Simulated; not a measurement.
We consider chalcopyrite ZnSnAs2, described by r²SCAN0 (plane waves, PAW).

Run with plane-wave cutoff 520 eV, 6×6×6 k mesh, Fermi–Dirac smearing 0.01 eV, scalar-relativistic PAW data made under PBE.

Cell (measured lattice):

```cif
data_As4Sn2Zn2
_chemical_formula_sum 'Zn2 Sn2 As4'
_space_group_name_H-M_alt 'P 1'
_space_group_IT_number 1
_cell_length_a 7.16476
_cell_length_b 7.16476
_cell_length_c 7.16476
_cell_angle_alpha 131.810
_cell_angle_beta 131.810
_cell_angle_gamma 70.529
loop_
_space_group_symop_operation_xyz
  'x, y, z'
loop_
_atom_site_label
_atom_site_type_symbol
_atom_site_fract_x
_atom_site_fract_y
_atom_site_fract_z
_atom_site_occupancy
Zn1 Zn 0.00000 0.00000 0.00000 1
Zn2 Zn 0.75000 0.25000 0.50000 1
Sn1 Sn 0.50000 0.50000 0.00000 1
Sn2 Sn 0.25000 0.75000 0.50000 1
As1 As 0.87500 0.90061 0.52561 1
As2 As 0.09939 0.62500 0.97439 1
As3 As 0.37500 0.34939 0.47439 1
As4 As 0.65061 0.12500 0.02561 1
```

What does this level give for the band gap?


band gap: 1.48 eV (on the SCF k mesh)

Measured, for comparison: band gap 0.75 eV (temperature not stated, not corrected to a static lattice, direct or pseudo-direct at Γ, our sources range from 0.65 to 0.75; as tabulated in Ghosh et al. (2024), arXiv:2401.16805).

Note: cell and atoms aren't relaxed at this level (largest force component 0.37 eV/Å, pressure -0.4 GPa).

Spin–orbit coupling is not included.

Static lattice: no zero-point or thermal effects.
